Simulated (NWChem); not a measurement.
**NH (imidogen): UM06-2X/6-31G(d) (spherical functions)**

Aim: a structure relaxation of NH (imidogen). 

The results are computed with NWChem 7.3.0.

8 further runs of the same task are left out: 8 set aside as unsound or not needed.

**What was measured.**

From Huber and Herzberg, Constants of Diatomic Molecules, for the gas: bond length 1.03621 Å.

How close the calculation comes is told below.

## Step 1: The molecule

NH: 2 atoms, total charge 0, spin state triplet. As SMILES, `[NH]`. Geometry: the measured bond length. The run starts from this shape.

Bond lengths: N1–H2 1.036 Å.

## Step 2: A geometry optimisation at UM06-2X/6-31G(d) (spherical functions)

hn.xyz

```xyz
2

N      0.000000     0.000000     0.000000
H      0.000000     0.000000     1.036210
```

hn.nw

```
start hn
memory total 2200 mb
charge 0

geometry units angstrom
load hn.xyz
end

basis "ao basis" spherical bse
N library 6-31G*
H library 6-31G*
end

dft
xc m06-2x
mult 3
grid fine
convergence energy 0.01
maxiter 100
mulliken
noprint "final vectors analysis"
end

driver
tight
maxiter 40
end

task dft optimize
```

Run with:

```sh
nwchem hn.nw > hn.out
```

Standard output:

```text
Northwest Computational Chemistry Package (NWChem) 7.3.0
             --------------------------------------------------------

           Job information
           ---------------

    nwchem branch   = 7.3.0
    use scalapack   = T
    input           = hn.nw
    prefix          = hn.
    data base       = ./hn.db
    status          = startup
    nproc           =        1

           Memory information
           ------------------

    heap     =     72089600 doubles =      550.0 Mbytes
    stack    =     72089597 doubles =      550.0 Mbytes
    global   =    144179200 doubles =     1100.0 Mbytes (distinct from heap & stack)
    total    =    288358397 doubles =     2200.0 Mbytes
    verify   = yes
    hardfail = no

           Directory information
           ---------------------

  0 permanent = .
  0 scratch   = .

                                NWChem Input Module
                                -------------------

 Scaling coordinates for geometry "geometry" by  1.889725989
 (inverse scale =  0.529177249)

 ORDER OF PRIMARY AXIS IS BEING SET TO 4
 C4V symmetry detected

          ------
          auto-z
          ------
  no constraints, skipping    0.0000000000000000
  no constraints, skipping    0.0000000000000000

                             Geometry "geometry" -> ""
                             -------------------------

 Output coordinates in angstroms (scale by  1.889725989 to convert to a.u.)

  No.       Tag          Charge          X              Y              Z
 ---- ---------------- ---------- -------------- -------------- --------------
    1 N                    7.0000     0.00000000     0.00000000    -0.12952625
    2 H                    1.0000     0.00000000     0.00000000     0.90668375

      Atomic Mass
      -----------

      N                 14.003070
      H                  1.007825

 Effective nuclear repulsion energy (a.u.)       3.5747973316

            Nuclear Dipole moment (a.u.)
            ----------------------------
        X                 Y               Z
 ---------------- ---------------- ----------------
     0.0000000000     0.0000000000     0.0000000000

      Symmetry information
      --------------------

 Group name             C4v
 Group number             18
 Group order               8
 No. of unique centers     2

      Symmetry unique atoms

     1    2

                                Z-matrix (autoz)
                                --------

 Units are Angstrom for bonds and degrees for angles

      Type          Name      I     J     K     L     M      Value
      ----------- --------  ----- ----- ----- ----- ----- ----------
    1 Stretch                  1     2                       1.03621

            XYZ format geometry
            -------------------
     2
 geometry
 N                     0.00000000     0.00000000    -0.12952625
 H                     0.00000000     0.00000000     0.90668375

 ==============================================================================
                                internuclear distances
 ------------------------------------------------------------------------------
       center one      |      center two      | atomic units |  angstroms
 ------------------------------------------------------------------------------
    2 H                |   1 N                |     1.95815  |     1.03621
 ------------------------------------------------------------------------------
                         number of included internuclear distances:          1
 ==============================================================================

                      Basis "ao basis" -> "" (spherical)
                      -----
  [basis functions not shown]

 Summary of "ao basis" -> "" (spherical)
 ------------------------------------------------------------------------------
       Tag                 Description            Shells   Functions and Types
 ---------------- ------------------------------  ------  ---------------------
 N                           6-31G*                  6       14   3s2p1d
 H                           6-31G*                  2        2   2s

                           NWChem Geometry Optimization
                           ----------------------------

  no constraints, skipping    0.0000000000000000
 maximum gradient threshold         (gmax) =   0.000015
 rms gradient threshold             (grms) =   0.000010
 maximum cartesian step threshold   (xmax) =   0.000060
 rms cartesian step threshold       (xrms) =   0.000040
 fixed trust radius                (trust) =   0.300000
 maximum step size to saddle      (sadstp) =   0.100000
 energy precision                  (eprec) =   5.0D-06
 maximum number of steps          (nptopt) =   40
 initial hessian option           (inhess) =    0
 line search option               (linopt) =    1
 hessian update option            (modupd) =    1
 saddle point option              (modsad) =    0
 initial eigen-mode to follow     (moddir) =    0
 initial variable to follow       (vardir) =    0
 follow first negative mode     (firstneg) =    T
 apply conjugacy                    (opcg) =    F
 source of zmatrix                         =   autoz

          -------------------
          Energy Minimization
          -------------------

 Names of Z-matrix variables
    1

 Variables with the same non-blank name are constrained to be equal

 Using diagonal initial Hessian
 Scaling for Hessian diagonals: bonds = 1.00  angles = 0.25  torsions = 0.10

          --------
          Step   0
          --------

                         Geometry "geometry" -> "geometry"
                         ---------------------------------

 Output coordinates in angstroms (scale by  1.889725989 to convert to a.u.)
[... 14 lines left out ...]
            Nuclear Dipole moment (a.u.)
[... 53 lines left out ...]
          Convergence on density requested:  1.00D-05
[... 20 lines left out ...]
          Spatial weights used:  Erf1
[... 3 lines left out ...]
          Convergence aids based upon iterative change in
[... 35 lines left out ...]
 This can lead to non-variational energies and poor convergence.
[... 99 lines left out ...]
         Total DFT energy =      -55.189333263207
[... 1 line left out ...]
           Coulomb energy =       30.026200558025
[... 1 line left out ...]
 Nuclear repulsion energy =        3.574797331620
[... 104 lines left out ...]
          Convergence on density requested:  1.00D-05
[... 20 lines left out ...]
          Spatial weights used:  Erf1
[... 3 lines left out ...]
          Convergence aids based upon iterative change in
[... 43 lines left out ...]
@ ---- ---------------- -------- -------- -------- -------- -------- --------
[... 50 lines left out ...]
          Convergence on energy requested:  1.00D-02
[... 1 line left out ...]
          Convergence on gradient requested:  5.00D-04
[... 21 lines left out ...]
          Convergence Information
[... 2 lines left out ...]
          total energy or number of iterations.
[... 99 lines left out ...]
         Total DFT energy =      -55.189376539682
[... 1 line left out ...]
           Coulomb energy =       29.995876725318
[... 1 line left out ...]
 Nuclear repulsion energy =        3.543093349279
[... 91 lines left out ...]
 new step= 0.86                   predicted energy=    -55.189378
[... 79 lines left out ...]
          Convergence on energy requested:  1.00D-02
[... 1 line left out ...]
          Convergence on gradient requested:  5.00D-04
[... 21 lines left out ...]
          Convergence Information
[... 2 lines left out ...]
          total energy or number of iterations.
[... 91 lines left out ...]
         Total DFT energy =      -55.189377581919
[... 1 line left out ...]
           Coulomb energy =       29.999670034770
[... 1 line left out ...]
 Nuclear repulsion energy =        3.547433075645
[... 104 lines left out ...]
          Convergence on density requested:  1.00D-05
[... 20 lines left out ...]
          Spatial weights used:  Erf1
[... 3 lines left out ...]
          Convergence aids based upon iterative change in
[... 44 lines left out ...]
@    1     -55.18937758 -4.4D-05  0.00003  0.00003  0.00436  0.00755      0.6
[... 50 lines left out ...]
          Convergence on density requested:  1.00D-05
[... 20 lines left out ...]
          Spatial weights used:  Erf1
[... 3 lines left out ...]
          Convergence aids based upon iterative change in
[... 79 lines left out ...]
   convergence    iter        energy       DeltaE   RMS-Dens  Diis-err    time
[... 9 lines left out ...]
      One electron energy =      -81.575043296034
[... 1 line left out ...]
    Exchange-Corr. energy =       -7.161489140071
[... 91 lines left out ...]
     step= 1.00 grad=-1.8D-09 hess=-5.3D-09 energy=    -55.189378 mode=accept
[... 27 lines left out ...]
            Nuclear Dipole moment (a.u.)
[... 27 lines left out ...]
      Symmetry analysis of basis
      --------------------------

        a1          8
        a2          0
        b1          1
        b2          1
        e           6

  The DFT is already converged

         Total DFT energy =    -55.189377588994

            General Information
            -------------------
          SCF calculation type: DFT
          Wavefunction type:  spin polarized.
          No. of atoms     :     2
          No. of electrons :     8
           Alpha electrons :     5
            Beta electrons :     3
          Charge           :     0
          Spin multiplicity:     3
          Use of symmetry is: on ; symmetry adaption is: on
          Maximum number of iterations: 100
          AO basis - number of functions:    16
                     number of shells:     8
          Convergence on energy requested:  1.00D-02
          Convergence on density requested:  1.00D-05
          Convergence on gradient requested:  5.00D-04

              XC Information
              --------------
                       M06-2X Method XC Functional
                     Hartree-Fock (Exact) Exchange  0.540
                        M06-2X Exchange Functional  1.000
                      M06-2X Correlation Potential  1.000

             Grid Information
             ----------------
          Grid used for XC integration:  fine
          Radial quadrature: Mura-Knowles
          Angular quadrature: Lebedev.
          Tag              B.-S. Rad. Rad. Pts. Rad. Cut. Ang. Pts.
          ---              ---------- --------- --------- ---------
          N                   0.65       70           6.0       590
          H                   0.35       60           5.0       590
          Grid pruning is: on
          Number of quadrature shells:   130
          Spatial weights used:  Erf1

          Convergence Information
          -----------------------
          Convergence aids based upon iterative change in
          total energy or number of iterations.
          Levelshifting, if invoked, occurs when the
          HOMO/LUMO gap drops below (HL_TOL):  1.00D-02
          DIIS, if invoked, will attempt to extrapolate
          using up to (NFOCK): 10 stored Fock matrices.

                    Damping( 0%)  Levelshifting(0.5)       DIIS
                  --------------- ------------------- ---------------
          dE  on:    start            ASAP                start
          dE off:    2 iters        100 iters           100 iters

      Screening Tolerance Information
      -------------------------------
          Density screening/tol_rho:  1.00D-10
          AO Gaussian exp screening on grid/accAOfunc:   5
          CD Gaussian exp screening on grid/accCDfunc:  20
          XC Gaussian exp screening on grid/accXCfunc:  20
          Schwarz screening/accCoul:  1.00D-08

                            NWChem DFT Gradient Module
                            --------------------------

  charge          =   0.00
  wavefunction    = open shell

  Using symmetry

                         DFT ENERGY GRADIENTS

    atom               coordinates                        gradient
                 x          y          z           x          y          z
   1 N       0.000000   0.000000  -0.252355    0.000000   0.000000   0.000000
   2 H       0.000000   0.000000   1.720970    0.000000   0.000000  -0.000000

                 ----------------------------------------
                 |  Time  |  1-e(secs)   |  2-e(secs)   |
                 ----------------------------------------
                 |  CPU   |       0.00   |       0.02   |
                 ----------------------------------------
                 |  WALL  |       0.00   |       0.02   |
                 ----------------------------------------
  no constraints, skipping    0.0000000000000000

  ---- ---------------- -------- -------- -------- -------- -------- --------
@    2     -55.18937759 -7.1D-09  0.00000  0.00000  0.00002  0.00003      0.8
                                     ok       ok       ok       ok

                                Z-matrix (autoz)
                                --------

 Units are Angstrom for bonds and degrees for angles

      Type          Name      I     J     K     L     M      Value     Gradient
      ----------- --------  ----- ----- ----- ----- ----- ---------- ----------
    1 Stretch                  1     2                       1.04424   -0.00000

      ----------------------
      Optimization converged
      ----------------------

  ---- ---------------- -------- -------- -------- -------- -------- --------
@    2     -55.18937759 -7.1D-09  0.00000  0.00000  0.00002  0.00003      0.8
                                     ok       ok       ok       ok

                                Z-matrix (autoz)
                                --------

 Units are Angstrom for bonds and degrees for angles

      Type          Name      I     J     K     L     M      Value     Gradient
      ----------- --------  ----- ----- ----- ----- ----- ---------- ----------
    1 Stretch                  1     2                       1.04424   -0.00000

                         Geometry "geometry" -> "geometry"
                         ---------------------------------

 Output coordinates in angstroms (scale by  1.889725989 to convert to a.u.)

  No.       Tag          Charge          X              Y              Z
 ---- ---------------- ---------- -------------- -------------- --------------
    1 N                    7.0000     0.00000000     0.00000000    -0.13354071
    2 H                    1.0000     0.00000000     0.00000000     0.91069821

      Atomic Mass
      -----------

      N                 14.003070
      H                  1.007825

 Effective nuclear repulsion energy (a.u.)       3.5473115336

            Nuclear Dipole moment (a.u.)
            ----------------------------
        X                 Y               Z
 ---------------- ---------------- ----------------
     0.0000000000     0.0000000000    -0.0455173417

      Symmetry information
      --------------------

 Group name             C4v
 Group number             18
 Group order               8
 No. of unique centers     2

      Symmetry unique atoms

     1    2

                Final and change from initial internal coordinates
                --------------------------------------------------

                                Z-matrix (autoz)
                                --------

 Units are Angstrom for bonds and degrees for angles

      Type          Name      I     J     K     L     M      Value       Change
      ----------- --------  ----- ----- ----- ----- ----- ---------- ----------
    1 Stretch                  1     2                       1.04424    0.00803

 ==============================================================================
                                internuclear distances
 ------------------------------------------------------------------------------
       center one      |      center two      | atomic units |  angstroms
 ------------------------------------------------------------------------------
    2 H                |   1 N                |     1.97333  |     1.04424
 ------------------------------------------------------------------------------
                         number of included internuclear distances:          1
 ==============================================================================

 Task  times  cpu:        0.8s     wall:        0.8s
 Total times  cpu:        0.8s     wall:        0.8s
```

Run time: 1.4 s. Hardware: 1 thread of Intel Xeon Platinum 8375C at 2.90GHz (Ice Lake), shared host; peak memory 0.11 GiB.

Steps, from the record of the run:

```
step  energy from the first frame kept (eV)
   0                                 0.0000
   1                                -0.0012
   2                                -0.0012
```

After the run. Bond lengths: N1–H2 1.044 Å.

## Step 3: Summary of results

At UM06-2X/6-31G* (spherical functions):

| quantity | value |
| --- | --- |
| total energy at the end | -55.18938 Eh |
| dipole moment | 1.64 D |
| bond length | 1.044 Å |
| ⟨S²⟩ | 2.006 |

**Reading.** At the final geometry: Bond lengths: N1–H2 1.044 Å. The optimisation took 3 steps and changed the energy by -0.001 eV. The measured bond length is 1.036 Å (Huber and Herzberg, Constants of Diatomic Molecules); the computed value is 0.008 Å (0.8 %) too high.
